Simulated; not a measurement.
According to plane-wave PAW PBE, Al$_{2}$Se$_{3}$ in the monoclinic phase (Cc; Pearson symbol mS20) relaxes to a = 11.953 Å, b = 6.842 Å, c = 7.432 Å, β = 121.0°. Al on 4a has 4 nearest neighbours from 2.33 Å (tetrahedral); Al on 4a has 4 nearest neighbours from 2.34 Å (tetrahedral); Se on 4a has 2 nearest neighbours from 2.33 Å (bent); Se on 4a has 3 nearest neighbours from 2.46 Å (trigonal pyramidal). Against the elements it lies at -0.84 eV/atom, with no fitted shifts.

The Kohn–Sham gap is 1.80 eV (smallest direct gap 1.83 eV).

Measured, for comparison: gap (eV) 3.10 [compiled measured gap; temperature not stated; as given in Manish Kothakonda, Aaron D. Kaplan, Eric B. Isaacs et al., ACS Materials Au (2022), arXiv:2208.02841] against 1.80 (no spin–orbit coupling). The calculation is for a static lattice.

The first step of the workflow began from a Materials Project structure, measured or hypothetical; the Crystallography Open Database files this formula in space group No. 9, but the cells were not matched. Its standing as an ambient phase is unchecked. The PBE relaxation kept the symmetry of its start; whether a distortion lowers the energy is not shown. The references are the lowest solids computed at this level, not always the standard phases. Spin–orbit coupling is left out wherever it is not named.

Potentials: the earlier of the program's two PAW sets.
